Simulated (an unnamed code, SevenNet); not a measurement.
How well does each level of theory give the volume per atom of PdS (P4₂/m, No. 84)?

Reference value: 17.08 Å³/atom (measured, temperature not stated, copied from a table, unchecked, not corrected to a static lattice; as tabulated in doi:10.1107/S0108270185009623).

| level (code) | value (Å³/atom) |
|---|---|
| SevenNet-0 (SevenNet) | 17.79 |
| SevenNet-l3i5 (SevenNet) | 17.79 |
| LDA (unnamed code) | ? |
| PBE (unnamed code) | 17.67 |
| PBEsol (unnamed code) | 16.86 |

### Question
Complete the blanks.

### Answer

- LDA (unnamed code), value (Å³/atom): 16.46

Differences against the reference: SevenNet-0 +4.2 %, SevenNet-l3i5 +4.2 %, LDA -3.6 %, PBE +3.5 %, PBEsol -1.3 %.

The reference's temperature isn't stated, so close values are not ranked against it. Off by more than 3.8 % (a bound picked here): SevenNet-0 (+4.2 %), SevenNet-l3i5 (+4.2 %).

The reference has no zero-point or thermal correction, while the calculations are for a static lattice, so the differences are not the levels' errors alone. A static lattice is as a rule a little smaller than the measured one.  Cutoffs and k meshes differ between the levels. The unnamed code's density-functional and Hartree–Fock values are scalar-relativistic unless marked +SOC, with PAW data made under PBE.

Machine-learned potentials (SevenNet-0, SevenNet-l3i5) are trained on DFT data, which may include these solids.

Differences are worked out from the printed values.
